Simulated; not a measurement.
# CHBSi+ (quartet): wave-function methods side by side, def2-QZVPP

Aim: climb from Hartree-Fock through coupled cluster for CHBSi+ (quartet) at one geometry and basis, and see what each rung misses.

The runs use an electronic-structure code, Gaussian basis; def2-QZVPP, core rule «outside noble gas», up to 7 orbitals frozen.

Plan: UHF; ROHF; CCSD(T) on UHF.

2 further runs of the same task are left out: 2 set aside as unsound or not needed.

### 1 The system

The geometry is a PBE0/def2-TZVP stationary point (not a proven minimum) of the parent state, kept for this charge and spin.

4 atoms, charge 1, spin multiplicity 4.

Atoms are counted from 1 here; the program's logs count them from 0.

Bond lengths: B1–Si2 1.833 Å, B1–H4 1.178 Å, Si2–C3 1.800 Å. Angles: Si2–B1–H4 180.0°, B1–Si2–C3 180.0°.

In the tables R marks a restricted open-shell determinant and U an unrestricted one; energies count from the table's Hartree-Fock row.

### 2 UHF

File in.yaml:

```yaml
crystal:
  periodic: [false, false, false]
  atoms:
    - {symbol: B, position_ang: [0.000000, 0.000000, 1.071900]}
    - {symbol: Si, position_ang: [0.000000, 0.000000, -0.760700]}
    - {symbol: C, position_ang: [0.000000, 0.000000, -2.560900]}
    - {symbol: H, position_ang: [0.000000, 0.000000, 2.249700]}
basis:
  gaussian: {orbitals: "def2-QZVPP.json"}
total_charge: 1
magnetization: {spin_polarized: true, initial_magnetization: 3}
hamiltonian: {xc: hf}
output: {orbitals: {seedname: orbitals}}
```

The run is started by

```
$ dft run in.yaml --threads 1 --pin off --events-out ev --progress --plain --max-ram 2393MiB
```

Output:

```text
Functional definition: HF
  name "HF"
  cite "Fock, Z. Phys. 61, 126 (1930) doi:10.1007/BF01340294"
  parent pbe
  exchange = exact_x
  correlation = 0
946 factors; their error is unknown
mean field evaluation 1: about -9563.4998 eV, gradient 1.5e1 eV
mean field evaluation 2: about -9564.8653 eV, gradient 7.8e0 eV
mean field evaluation 4: about -9565.4463 eV, gradient 1.1e0 eV
mean field evaluation 8: about -9565.5786 eV, gradient 1.9e-1 eV
mean field evaluation 16: about -9565.6138 eV, gradient 2.2e-3 eV
mean field evaluation 32: about -9564.8491 eV, gradient 3.5e0 eV
mean field evaluation 64: about -9565.4952 eV, gradient 1.3e0 eV
mean field evaluation 96: about -9565.4279 eV, gradient 1.1e0 eV
mean field evaluation 128: about -9565.1184 eV, gradient 2.6e0 eV
mean field evaluation 160: about -9563.5430 eV, gradient 2.8e0 eV
mean field evaluation 192: about -9566.0691 eV, gradient 1.6e0 eV
mean field evaluation 224: about -9565.3648 eV, gradient 9.7e-1 eV
mean field evaluation 256: about -9561.7974 eV, gradient 1.3e1 eV
mean field evaluation 288: about -9564.5681 eV, gradient 3.3e0 eV
mean field evaluation 320: about -9565.4213 eV, gradient 2.9e0 eV
mean field evaluation 352: about -9565.5784 eV, gradient 1.9e-1 eV
mean field evaluation 384: about -9565.9302 eV, gradient 3.0e0 eV
mean field -9566.35679493 eV, -351.5571279042 hartree, gradient 1.8e-5 eV, S^2 4.603144; 9 other end points of the search recorded, 0 dependent functions left out
reference -9566.35679493 eV, -351.5571279042 hartree; 14, 11 occupied and 200, 203 virtual orbitals, 946 factors
Total energy: -9566.35679493 eV, -351.5571279042 hartree
```

It took 26 s on 1 thread of AMD EPYC 9R45, shared host; peak memory 0.52 GiB.

From the report: ⟨S²⟩ of the determinant 4.603 (pure quartet: 3.75). The determinant is far from a pure spin state, so its energy mixes those of several spin states (harmless only where they are near-degenerate, as at dissociation).

### 3 ROHF

Changes to in.yaml since step 2:

```diff
@@ -10,3 +10,3 @@
 total_charge: 1
-magnetization: {spin_polarized: true, initial_magnetization: 3}
+magnetization: {spin_polarized: false, initial_magnetization: 3}
 hamiltonian: {xc: hf}
```

Launched as before.

Output, shortened:

```text
Functional definition: HF
  name "HF"
  cite "Fock, Z. Phys. 61, 126 (1930) doi:10.1007/BF01340294"
  parent pbe
[...]
946 factors; their error is unknown
[...]
mean field -9565.36833380 eV, -351.5208026276 hartree, gradient 4.1e-5 eV, S^2 3.750000; 3 other end points of the search recorded, 0 dependent functions left out
reference -9565.36833380 eV, -351.5208026276 hartree; 14, 11 occupied and 200, 203 virtual orbitals, 946 factors
Total energy: -9565.36833380 eV, -351.5208026276 hartree
```

It took 13 s on 1 thread of AMD EPYC 9R45, shared host; peak memory 0.49 GiB.

### 4 CCSD(T) on UHF

Changes to in.yaml since step 3:

```diff
@@ -10,4 +10,3 @@
 total_charge: 1
-magnetization: {spin_polarized: false, initial_magnetization: 3}
-hamiltonian: {xc: hf}
-output: {orbitals: {seedname: orbitals}}
+magnetization: {spin_polarized: true, initial_magnetization: 3}
+correlation: {method: ccsd_t, electrons: outside_noble_gas}
```

The run is started by

```
$ dft run in.yaml --threads 4 --pin off --events-out ev --progress --plain --max-ram 9574MiB
```

Output, shortened:

```text
Functional definition: HF
  name "HF"
  cite "Fock, Z. Phys. 61, 126 (1930) doi:10.1007/BF01340294"
  parent pbe
[...]
1284 factors; integrals over basis functions are off by at most 1.0e-3 eV
[...]
mean field -9566.35699360 eV, -351.5571352052 hartree, gradient 2.4e-6 eV, S^2 4.603144; 16 other end points of the search recorded, 0 dependent functions left out
determinant -9566.35699360 eV, -351.5571352052 hartree, with singles and doubles -9573.73740676 eV, -351.8283603862 hartree
determinant -9565.83080307 eV, -351.5377980599 hartree, with singles and doubles -9573.73474484 eV, -351.8282625625 hartree
determinant -9565.61399889 eV, -351.5298306530 hartree, with singles and doubles -9573.90332310 eV, -351.8344576990 hartree
determinant -9565.59222935 eV, -351.5290306372 hartree, with singles and doubles -9573.35905399 eV, -351.8144561782 hartree
[...]
determinant -9565.61399889 eV, -351.5298306530 hartree, with singles and doubles -9573.66959456 eV, -351.8258683336 hartree
determinant -9565.59222935 eV, -351.5290306372 hartree, with singles and doubles -9573.19529741 eV, -351.8084382350 hartree
determinant -9565.25953851 eV, -351.5168044744 hartree, with singles and doubles -9573.25991324 eV, -351.8108128231 hartree
determinant -9565.23377704 eV, -351.5158577577 hartree, with singles and doubles -9573.56616199 eV, -351.8220672571 hartree
7 core orbitals not correlated: weight in the atoms' cores, before any rotation towards them, 1.000 or more for the frozen orbitals, at most 0.000 for the correlated occupied ones
reference -9565.61399889 eV, -351.5298306530 hartree; 7, 4 occupied and 200, 203 virtual orbitals, 1284 factors
second order -6.83849691 eV of doubles, -0.00000000 eV of singles
cycle   1  -8.05559637 eV  change   -7.0e-7 eV  update   1.1e-6
perturbative correction -0.45579439 eV, -0.0167501351 hartree
Total energy: -9574.12538965 eV, -351.8426184945 hartree
```

Wall time 4 min (4 threads of AMD EPYC 9R45, shared host); peak memory 7.4 GiB.

From the report: ⟨S²⟩ of the determinant 3.814 (pure quartet: 3.75); correlation -8.5114 eV; T1 0.040; largest double amplitude 0.08.

### 5 The ladder

No level here is safe as a reference; UCCSD(T) serves as a yardstick only. 

| method | energy from the lowest ROHF (meV) | from UCCSD(T) (meV) | time |
| --- | --- | --- | --- |
| ROHF | 0.0 | +8757.1 |  |
| UMP2 | -7084.2 | +1672.9 |  |
| UCCSD | -8301.3 | +455.8 |  |
| UCCSD(T) | -8757.1 | 0 | 4 min |

Left out of the table: UHF (another determinant or state than the rows shown).

### 6 What came out

```
                    quantity        value
UCCSD(T) from the ROHF energy   -8.7571 eV
          UMP2 from UCCSD(T)  +1672.9 meV
```

In words: Coupled cluster took another determinant than the lowest Hartree-Fock one. Warnings: spin contamination; coupled cluster took another determinant than the lowest.
